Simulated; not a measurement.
# BS (doublet): the correlation ladder at distance B1–S2 = 1.608 Å, 6-31G

How much of the correlation energy of BS (doublet) does each wave-function method recover here?

The runs use an electronic-structure code, Gaussian basis; 6-31G, core rule «outside noble gas», up to 6 orbitals frozen.

Plan: UHF; CCSD(T) on ROHF; CCSD(T) on UHF; BCCD(T) on ROHF; CISD; CCSDT(Q) on ROHF; CCSDT(Q) on UHF; CISDTQ; CCSDTQ on ROHF; CCSDTQ on UHF; CASSCF and MRCISD+Q, 3 electrons in 3 orbitals; CASSCF and NEVPT2, 3 electrons in 3 orbitals; CASSCF and MRCISD+Q, 9 electrons in 8 orbitals; CASSCF and NEVPT2, 9 electrons in 8 orbitals; Full CI.

25 further runs of the same task are left out: 2 for a known fault of the program, 14 that didn't finish, 9 set aside as unsound or not needed.

## 1. What is computed

The geometry derives from a PBE0/def2-TZVP stationary point (not a proven minimum). One bond is set to the value named and the two fragments are kept rigid.

2 atoms, charge 0, spin multiplicity 2.

Atoms are counted from 1 here; the program's logs count them from 0.

Bond lengths: B1–S2 1.608 Å.

In the tables R marks a restricted open-shell determinant and U an unrestricted one; 'pair' is the active space of 3 electrons in 3 orbitals; 'valence' is the active space of 9 electrons in 8 orbitals; energies count from the table's Hartree-Fock row.

## 2. UHF

Contents of in.yaml:

```yaml
crystal:
  periodic: [false, false, false]
  atoms:
    - {symbol: B, position_ang: [0.000000, 0.000000, 0.000000]}
    - {symbol: S, position_ang: [0.000000, 0.000000, 1.607700]}
basis:
  gaussian: {orbitals: 6-31G}
magnetization: {spin_polarized: true, initial_magnetization: 1}
hamiltonian: {xc: hf}
output: {orbitals: {seedname: orbitals}}
```

Started as:

```bash
$ dft run in.yaml --threads 1 --pin off --events-out ev --progress --plain --max-ram 2393MiB
```

The log of the run:

```text
Functional definition: HF
  name "HF"
  cite "Fock, Z. Phys. 61, 126 (1930) doi:10.1007/BF01340294"
  parent pbe
  exchange = exact_x
  correlation = 0
266 factors; integrals over basis functions are off by at most 1.6e-4 eV
mean field evaluation 1: about -11484.0747 eV, gradient 1.3e1 eV
mean field evaluation 2: about -11484.1502 eV, gradient 1.3e1 eV
mean field evaluation 4: about -11485.8427 eV, gradient 2.5e0 eV
mean field evaluation 8: about -11486.1021 eV, gradient 5.8e-1 eV
mean field evaluation 16: about -11486.1367 eV, gradient 2.1e-5 eV
mean field -11486.13668641 eV, -422.1077376424 hartree, gradient 2.1e-5 eV, S^2 0.880696; 0 other end points of the search recorded, 0 dependent functions left out
reference -11486.13668641 eV, -422.1077376424 hartree; 11, 10 occupied and 11, 12 virtual orbitals, 266 factors
Total energy: -11486.13668641 eV, -422.1077376424 hartree
```

It took 0.12 s on 1 thread of Arm Neoverse V2, shared host.

From the report: ⟨S²⟩ of the determinant 0.881 (pure doublet: 0.75).

## 3. CCSD(T) on ROHF

Contents of in.yaml:

```yaml
crystal:
  periodic: [false, false, false]
  atoms:
    - {symbol: B, position_ang: [0.000000, 0.000000, 0.000000]}
    - {symbol: S, position_ang: [0.000000, 0.000000, 1.607700]}
basis:
  gaussian: {orbitals: 6-31G}
magnetization: {spin_polarized: false, initial_magnetization: 1}
correlation: {method: ccsd_t, electrons: outside_noble_gas}
```

Launched as before.

The log of the run (excerpt; [...] marks lines left out):

```text
Functional definition: HF
  name "HF"
  cite "Fock, Z. Phys. 61, 126 (1930) doi:10.1007/BF01340294"
  parent pbe
[...]
266 factors; integrals over basis functions are off by at most 1.6e-4 eV
[...]
mean field -11485.98654019 eV, -422.1022198708 hartree, gradient 2.1e-6 eV, S^2 0.750000; 3 other end points of the search recorded, 0 dependent functions left out
[...]
determinant -11485.98654019 eV, -422.1022198708 hartree, with singles and doubles -11489.07987730 eV, -422.2158979126 hartree
determinant -11483.48111979 eV, -422.0101473694 hartree, with singles and doubles -11486.11690678 eV, -422.1070107546 hartree
6 core orbitals not correlated: weight in the atoms' cores, before any rotation towards them, 1.000 or more for the frozen orbitals, at most 0.000 for the correlated occupied ones
reference -11485.98654019 eV, -422.1022198708 hartree; 5, 4 occupied and 11, 12 virtual orbitals, 266 factors
second order -2.70338020 eV of doubles, -0.03029004 eV of singles
cycle   1  -3.09395754 eV  change   -6.2e-4 eV  update   2.2e-3
[...]
cycle   9  -3.09665454 eV  change    6.0e-7 eV  update   1.1e-6
perturbative correction -0.16189279 eV, -0.0059494503 hartree
Total energy: -11489.24508752 eV, -422.2219692764 hartree
```

It took 0.51 s on 1 thread of Arm Neoverse V2, shared host.

From the report: correlation -3.2585 eV; T1 0.042; largest double amplitude 0.09.

## 4. CCSD(T) on UHF

in.yaml: that of step 3 with these lines changed.

```diff
@@ -7,3 +7,3 @@
   gaussian: {orbitals: 6-31G}
-magnetization: {spin_polarized: false, initial_magnetization: 1}
+magnetization: {spin_polarized: true, initial_magnetization: 1}
 correlation: {method: ccsd_t, electrons: outside_noble_gas}
```

Launched as before.

The log of the run (excerpt; [...] marks lines left out):

```text
Functional definition: HF
  name "HF"
  cite "Fock, Z. Phys. 61, 126 (1930) doi:10.1007/BF01340294"
  parent pbe
[...]
266 factors; integrals over basis functions are off by at most 1.6e-4 eV
[...]
mean field -11486.13668641 eV, -422.1077376424 hartree, gradient 1.6e-6 eV, S^2 0.880696; 5 other end points of the search recorded, 0 dependent functions left out
determinant -11486.13668641 eV, -422.1077376424 hartree, with singles and doubles -11489.08257641 eV, -422.2159971031 hartree
determinant -11483.50169724 eV, -422.0109035765 hartree, with singles and doubles -11486.11740857 eV, -422.1070291950 hartree
6 core orbitals not correlated: weight in the atoms' cores, before any rotation towards them, 1.000 or more for the frozen orbitals, at most 0.000 for the correlated occupied ones
reference -11486.13668641 eV, -422.1077376424 hartree; 5, 4 occupied and 11, 12 virtual orbitals, 266 factors
second order -2.57377509 eV of doubles, -0.00000000 eV of singles
cycle   1  -2.94673625 eV  change   -8.5e-4 eV  update   2.2e-3
[...]
cycle   8  -2.94939870 eV  change   -5.5e-6 eV  update   8.4e-6
perturbative correction -0.14530569 eV, -0.0053398856 hartree
Total energy: -11489.23139080 eV, -422.2214659310 hartree
```

Run time: 0.6 s. Hardware: 1 thread of Arm Neoverse V2, shared host.

From the report: ⟨S²⟩ of the determinant 0.881 (pure doublet: 0.75); correlation -3.0947 eV; T1 0.039; largest double amplitude 0.09.

## 5. BCCD(T) on ROHF

Contents of in.yaml:

```yaml
crystal:
  periodic: [false, false, false]
  atoms:
    - {symbol: B, position_ang: [0.000000, 0.000000, 0.000000]}
    - {symbol: S, position_ang: [0.000000, 0.000000, 1.607700]}
basis:
  gaussian: {orbitals: 6-31G}
magnetization: {spin_polarized: false, initial_magnetization: 1}
correlation: {method: bccd_t, electrons: outside_noble_gas}
```

The command is unchanged.

The log of the run (excerpt; [...] marks lines left out):

```text
Functional definition: HF
  name "HF"
  cite "Fock, Z. Phys. 61, 126 (1930) doi:10.1007/BF01340294"
  parent pbe
[...]
266 factors; integrals over basis functions are off by at most 1.6e-4 eV
[...]
mean field -11485.98654019 eV, -422.1022198708 hartree, gradient 2.1e-6 eV, S^2 0.750000; 3 other end points of the search recorded, 0 dependent functions left out
[...]
determinant -11485.98654019 eV, -422.1022198708 hartree, with singles and doubles -11489.07987730 eV, -422.2158979126 hartree
determinant -11483.48111979 eV, -422.0101473694 hartree, with singles and doubles -11486.11690678 eV, -422.1070107546 hartree
6 core orbitals not correlated: weight in the atoms' cores, before any rotation towards them, 1.000 or more for the frozen orbitals, at most 0.000 for the correlated occupied ones
reference -11485.98654019 eV, -422.1022198708 hartree; 5, 4 occupied and 11, 12 virtual orbitals, 266 factors
second order -2.70338020 eV of doubles, -0.03029004 eV of singles
cycle   1  -3.05858710 eV  change    3.5e-2 eV  update   3.8e-2
[...]
cycle  12  -3.05146952 eV  change    3.4e-6 eV  update   3.1e-6
perturbative correction -0.20516296 eV, -0.0075395996 hartree
Total energy: -11489.24317267 eV, -422.2218989069 hartree
```

Wall time 0.6 s (1 thread of Arm Neoverse V2, shared host).

From the report: correlation -3.2566 eV; largest double amplitude 0.09.

## 6. CISD

in.yaml: that of step 5 with these lines changed.

```diff
@@ -8,2 +8,2 @@
 magnetization: {spin_polarized: false, initial_magnetization: 1}
-correlation: {method: bccd_t, electrons: outside_noble_gas}
+correlation: {active_space: {ras: {orbitals: [4, 1, 11], electrons: 9, max_holes: 2, max_particles: 2}, fixed_orbitals: true}}
```

Launched as before.

The log of the run:

```text
Functional definition: HF
  name "HF"
  cite "Fock, Z. Phys. 61, 126 (1930) doi:10.1007/BF01340294"
  parent pbe
  exchange = exact_x
  correlation = 0
266 factors; integrals over basis functions are off by at most 1.6e-4 eV
mean field evaluation 1: about -11484.1140 eV, gradient 1.6e1 eV
mean field evaluation 2: about -11484.1887 eV, gradient 1.6e1 eV
mean field evaluation 4: about -11485.8640 eV, gradient 2.7e0 eV
mean field evaluation 8: about -11485.9858 eV, gradient 2.8e-1 eV
mean field evaluation 16: about -11481.0328 eV, gradient 2.4e1 eV
mean field evaluation 32: about -11485.4786 eV, gradient 8.6e0 eV
mean field -11485.98654019 eV, -422.1022198708 hartree, gradient 2.1e-6 eV, S^2 0.750000; 3 other end points of the search recorded, 0 dependent functions left out
reference -11485.98654019 eV, -422.1022198708 hartree; 11, 10 occupied and 11, 12 virtual orbitals, 266 factors
state -11488.93920932 eV, -422.2107284597 hartree
Total energy: -11488.93920932 eV, -422.2107284597 hartree
```

It took 0.48 s on 1 thread of Arm Neoverse V2, shared host.

From the report: 1,454 determinants.

## 7. CCSDT(Q) on ROHF

in.yaml: that of step 6 with these lines changed.

```diff
@@ -8,2 +8,2 @@
 magnetization: {spin_polarized: false, initial_magnetization: 1}
-correlation: {active_space: {ras: {orbitals: [4, 1, 11], electrons: 9, max_holes: 2, max_particles: 2}, fixed_orbitals: true}}
+correlation: {method: ccsdt_q, electrons: outside_noble_gas}
```

The command is unchanged.

The log of the run (excerpt; [...] marks lines left out):

```text
Functional definition: HF
  name "HF"
  cite "Fock, Z. Phys. 61, 126 (1930) doi:10.1007/BF01340294"
  parent pbe
[...]
446 factors; integrals over basis functions are off by at most 4.1e-8 eV
[...]
mean field -11485.98668166 eV, -422.1022250698 hartree, gradient 2.2e-6 eV, S^2 0.750000; 3 other end points of the search recorded, 0 dependent functions left out
[...]
determinant -11485.98668166 eV, -422.1022250698 hartree, with singles and doubles -11489.08000500 eV, -422.2159026056 hartree
determinant -11483.48119052 eV, -422.0101499684 hartree, with singles and doubles -11486.11698288 eV, -422.1070135512 hartree
6 core orbitals not correlated: weight in the atoms' cores, before any rotation towards them, 1.000 or more for the frozen orbitals, at most 0.000 for the correlated occupied ones
reference -11485.98668166 eV, -422.1022250698 hartree; 5, 4 occupied and 11, 12 virtual orbitals, 446 factors
second order -2.70340179 eV of doubles, -0.03029055 eV of singles
cycle   1  -2.77443910 eV  change   -3.9e-2 eV  update   1.3e-1
[...]
cycle  18  -3.29384944 eV  change    1.1e-7 eV  update   3.1e-7
perturbative correction 0.01322444 eV, 0.0004859890 hartree
Total energy: -11489.26730667 eV, -422.2227858150 hartree
```

Wall time 3 s (1 thread of Arm Neoverse V2, shared host).

From the report: correlation -3.2806 eV; T1 0.037; largest double amplitude 0.10.

## 8. CCSDT(Q) on UHF

in.yaml: that of step 7 with these lines changed.

```diff
@@ -7,3 +7,3 @@
   gaussian: {orbitals: 6-31G}
-magnetization: {spin_polarized: false, initial_magnetization: 1}
+magnetization: {spin_polarized: true, initial_magnetization: 1}
 correlation: {method: ccsdt_q, electrons: outside_noble_gas}
```

Same command.

The log of the run (excerpt; [...] marks lines left out):

```text
Functional definition: HF
  name "HF"
  cite "Fock, Z. Phys. 61, 126 (1930) doi:10.1007/BF01340294"
  parent pbe
[...]
446 factors; integrals over basis functions are off by at most 4.1e-8 eV
[...]
mean field -11486.13682797 eV, -422.1077428446 hartree, gradient 2.6e-6 eV, S^2 0.880692; 5 other end points of the search recorded, 0 dependent functions left out
determinant -11486.13682797 eV, -422.1077428446 hartree, with singles and doubles -11489.08270478 eV, -422.2160018206 hartree
determinant -11483.50176703 eV, -422.0109061413 hartree, with singles and doubles -11486.11748355 eV, -422.1070319504 hartree
6 core orbitals not correlated: weight in the atoms' cores, before any rotation towards them, 1.000 or more for the frozen orbitals, at most 0.000 for the correlated occupied ones
reference -11486.13682797 eV, -422.1077428446 hartree; 5, 4 occupied and 11, 12 virtual orbitals, 446 factors
second order -2.57379729 eV of doubles, -0.00000000 eV of singles
cycle   1  -2.64730482 eV  change   -7.4e-2 eV  update   1.1e-1
[...]
cycle  18  -3.14237706 eV  change    3.7e-7 eV  update   3.7e-7
perturbative correction 0.00133579 eV, 0.0000490893 hartree
Total energy: -11489.27786924 eV, -422.2231739823 hartree
```

Wall time 3 s (1 thread of Arm Neoverse V2, shared host).

From the report: ⟨S²⟩ of the determinant 0.881 (pure doublet: 0.75); correlation -3.1410 eV; T1 0.040; largest double amplitude 0.10.

## 9. CISDTQ

Contents of in.yaml:

```yaml
crystal:
  periodic: [false, false, false]
  atoms:
    - {symbol: B, position_ang: [0.000000, 0.000000, 0.000000]}
    - {symbol: S, position_ang: [0.000000, 0.000000, 1.607700]}
basis:
  gaussian: {orbitals: 6-31G}
magnetization: {spin_polarized: false, initial_magnetization: 1}
correlation: {active_space: {ras: {orbitals: [4, 1, 11], electrons: 9, max_holes: 4, max_particles: 4}, fixed_orbitals: true}}
```

The command is unchanged.

The log of the run:

```text
Functional definition: HF
  name "HF"
  cite "Fock, Z. Phys. 61, 126 (1930) doi:10.1007/BF01340294"
  parent pbe
  exchange = exact_x
  correlation = 0
266 factors; integrals over basis functions are off by at most 1.6e-4 eV
mean field evaluation 1: about -11484.1140 eV, gradient 1.6e1 eV
mean field evaluation 2: about -11484.1887 eV, gradient 1.6e1 eV
mean field evaluation 4: about -11485.8640 eV, gradient 2.7e0 eV
mean field evaluation 8: about -11485.9858 eV, gradient 2.8e-1 eV
mean field evaluation 16: about -11481.0328 eV, gradient 2.4e1 eV
mean field evaluation 32: about -11485.4786 eV, gradient 8.6e0 eV
mean field -11485.98654019 eV, -422.1022198708 hartree, gradient 2.1e-6 eV, S^2 0.750000; 3 other end points of the search recorded, 0 dependent functions left out
reference -11485.98654019 eV, -422.1022198708 hartree; 11, 10 occupied and 11, 12 virtual orbitals, 266 factors
state -11489.25354011 eV, -422.2222799035 hartree
Total energy: -11489.25354011 eV, -422.2222799035 hartree
```

Run time: 2.3 s. Hardware: 1 thread of Arm Neoverse V2, shared host.

From the report: 130,958 determinants.

## 10. CCSDTQ on ROHF

in.yaml: that of step 9 with these lines changed.

```diff
@@ -8,2 +8,2 @@
 magnetization: {spin_polarized: false, initial_magnetization: 1}
-correlation: {active_space: {ras: {orbitals: [4, 1, 11], electrons: 9, max_holes: 4, max_particles: 4}, fixed_orbitals: true}}
+correlation: {method: ccsdtq, electrons: outside_noble_gas}
```

Same command.

The log of the run (excerpt; [...] marks lines left out):

```text
Functional definition: HF
  name "HF"
  cite "Fock, Z. Phys. 61, 126 (1930) doi:10.1007/BF01340294"
  parent pbe
[...]
446 factors; integrals over basis functions are off by at most 4.1e-8 eV
[...]
mean field -11485.98668166 eV, -422.1022250698 hartree, gradient 2.2e-6 eV, S^2 0.750000; 3 other end points of the search recorded, 0 dependent functions left out
[...]
determinant -11485.98668166 eV, -422.1022250698 hartree, with singles and doubles -11489.08000500 eV, -422.2159026056 hartree
determinant -11483.48119052 eV, -422.0101499684 hartree, with singles and doubles -11486.11698288 eV, -422.1070135512 hartree
6 core orbitals not correlated: weight in the atoms' cores, before any rotation towards them, 1.000 or more for the frozen orbitals, at most 0.000 for the correlated occupied ones
reference -11485.98668166 eV, -422.1022250698 hartree; 5, 4 occupied and 11, 12 virtual orbitals, 446 factors
second order -2.70340179 eV of doubles, -0.03029055 eV of singles
cycle   1  -2.77443910 eV  change   -3.9e-2 eV  update   1.3e-1
[...]
cycle  19  -3.28825645 eV  change   -3.2e-7 eV  update   5.3e-7
Total energy: -11489.27493811 eV, -422.2230662653 hartree
```

It took 22 s on 1 thread of Arm Neoverse V2, shared host; peak memory 0.28 GiB.

From the report: correlation -3.2883 eV; T1 0.035; largest double amplitude 0.10.

## 11. CCSDTQ on UHF

in.yaml: that of step 10 with these lines changed.

```diff
@@ -7,3 +7,3 @@
   gaussian: {orbitals: 6-31G}
-magnetization: {spin_polarized: false, initial_magnetization: 1}
+magnetization: {spin_polarized: true, initial_magnetization: 1}
 correlation: {method: ccsdtq, electrons: outside_noble_gas}
```

Same command.

The log of the run (excerpt; [...] marks lines left out):

```text
Functional definition: HF
  name "HF"
  cite "Fock, Z. Phys. 61, 126 (1930) doi:10.1007/BF01340294"
  parent pbe
[...]
446 factors; integrals over basis functions are off by at most 4.1e-8 eV
[...]
mean field -11486.13682797 eV, -422.1077428446 hartree, gradient 2.6e-6 eV, S^2 0.880692; 5 other end points of the search recorded, 0 dependent functions left out
determinant -11486.13682797 eV, -422.1077428446 hartree, with singles and doubles -11489.08270478 eV, -422.2160018206 hartree
determinant -11483.50176703 eV, -422.0109061413 hartree, with singles and doubles -11486.11748355 eV, -422.1070319504 hartree
6 core orbitals not correlated: weight in the atoms' cores, before any rotation towards them, 1.000 or more for the frozen orbitals, at most 0.000 for the correlated occupied ones
reference -11486.13682797 eV, -422.1077428446 hartree; 5, 4 occupied and 11, 12 virtual orbitals, 446 factors
second order -2.57379729 eV of doubles, -0.00000000 eV of singles
cycle   1  -2.64730482 eV  change   -7.4e-2 eV  update   1.1e-1
[...]
cycle  19  -3.13767505 eV  change    3.4e-7 eV  update   6.0e-7
Total energy: -11489.27450301 eV, -422.2230502758 hartree
```

It took 25 s on 1 thread of Arm Neoverse V2, shared host; peak memory 0.3 GiB.

From the report: ⟨S²⟩ of the determinant 0.881 (pure doublet: 0.75); correlation -3.1377 eV; T1 0.039; largest double amplitude 0.10.

## 12. CASSCF and MRCISD+Q, 3 electrons in 3 orbitals

Contents of in.yaml:

```yaml
crystal:
  periodic: [false, false, false]
  atoms:
    - {symbol: B, position_ang: [0.000000, 0.000000, 0.000000]}
    - {symbol: S, position_ang: [0.000000, 0.000000, 1.607700]}
basis:
  gaussian: {orbitals: 6-31G}
magnetization: {spin_polarized: false, initial_magnetization: 1}
correlation: {method: fic_mrcisd_q, electrons: outside_noble_gas, active_space: {window: {electrons: 3, orbitals: 3}}}
```

The command is unchanged.

The log of the run (excerpt; [...] marks lines left out):

```text
Functional definition: HF
  name "HF"
  cite "Fock, Z. Phys. 61, 126 (1930) doi:10.1007/BF01340294"
  parent pbe
[...]
266 factors; integrals over basis functions are off by at most 1.6e-4 eV
[...]
mean field -11485.98654019 eV, -422.1022198708 hartree, gradient 2.1e-6 eV, S^2 0.750000; 3 other end points of the search recorded, 0 dependent functions left out
reference -11485.98654019 eV, -422.1022198708 hartree; 11, 10 occupied and 11, 12 virtual orbitals, 266 factors
state -11486.44641832 eV, -422.1191200804 hartree
contracted CI cycle   1: correlation 0.00000000 eV, 0.0000000000 hartree, residual 1.06e1 eV
contracted CI cycle   2: correlation -2.32221152 eV, -0.0853396993 hartree, residual 2.40e0 eV
contracted CI cycle   3: correlation -2.52031575 eV, -0.0926198954 hartree, residual 9.44e-1 eV
contracted CI cycle   4: correlation -2.54719683 eV, -0.0936077571 hartree, residual 3.71e-1 eV
contracted CI cycle   5: correlation -2.55076043 eV, -0.0937387168 hartree, residual 1.20e-1 eV
contracted CI cycle   6: correlation -2.55111974 eV, -0.0937519211 hartree, residual 3.75e-2 eV
contracted CI cycle   7: correlation -2.55115093 eV, -0.0937530676 hartree, residual 1.11e-2 eV
contracted CI cycle   8: correlation -2.55115383 eV, -0.0937531741 hartree, residual 3.11e-3 eV
contracted CI cycle   9: correlation -2.55115410 eV, -0.0937531839 hartree, residual 9.18e-4 eV
contracted CI cycle  10: correlation -2.55115413 eV, -0.0937531849 hartree, residual 3.44e-4 eV
state -11486.44641832 eV, -422.1191200804 hartree; corrected -11489.22099570 eV, -422.2210839184 hartree
Total energy: -11489.22099570 eV, -422.2210839184 hartree
```

Run time: 0.63 s. Hardware: 1 thread of Arm Neoverse V2, shared host.

From the report: 5 determinants; active occupations 1.93, 1.00, 0.07.

## 13. CASSCF and NEVPT2, 3 electrons in 3 orbitals

Contents of in.yaml:

```yaml
crystal:
  periodic: [false, false, false]
  atoms:
    - {symbol: B, position_ang: [0.000000, 0.000000, 0.000000]}
    - {symbol: S, position_ang: [0.000000, 0.000000, 1.607700]}
basis:
  gaussian: {orbitals: 6-31G}
magnetization: {spin_polarized: false, initial_magnetization: 1}
correlation: {method: sc_nevpt2, electrons: outside_noble_gas, active_space: {window: {electrons: 3, orbitals: 3}}}
```

Same command.

The log of the run:

```text
Functional definition: HF
  name "HF"
  cite "Fock, Z. Phys. 61, 126 (1930) doi:10.1007/BF01340294"
  parent pbe
  exchange = exact_x
  correlation = 0
266 factors; integrals over basis functions are off by at most 1.6e-4 eV
mean field evaluation 1: about -11484.1140 eV, gradient 1.6e1 eV
mean field evaluation 2: about -11484.1887 eV, gradient 1.6e1 eV
mean field evaluation 4: about -11485.8640 eV, gradient 2.7e0 eV
mean field evaluation 8: about -11485.9858 eV, gradient 2.8e-1 eV
mean field evaluation 16: about -11481.0328 eV, gradient 2.4e1 eV
mean field evaluation 32: about -11485.4786 eV, gradient 8.6e0 eV
mean field -11485.98654019 eV, -422.1022198708 hartree, gradient 2.1e-6 eV, S^2 0.750000; 3 other end points of the search recorded, 0 dependent functions left out
reference -11485.98654019 eV, -422.1022198708 hartree; 11, 10 occupied and 11, 12 virtual orbitals, 266 factors
state -11486.44641832 eV, -422.1191200804 hartree
state -11486.44641832 eV, -422.1191200804 hartree; corrected -11488.80876931 eV, -422.2059348777 hartree
Total energy: -11488.80876931 eV, -422.2059348777 hartree
```

It took 0.42 s on 1 thread of Arm Neoverse V2, shared host.

From the report: 5 determinants; active occupations 1.93, 1.00, 0.07.

(Part 1 of 2 ends here.)
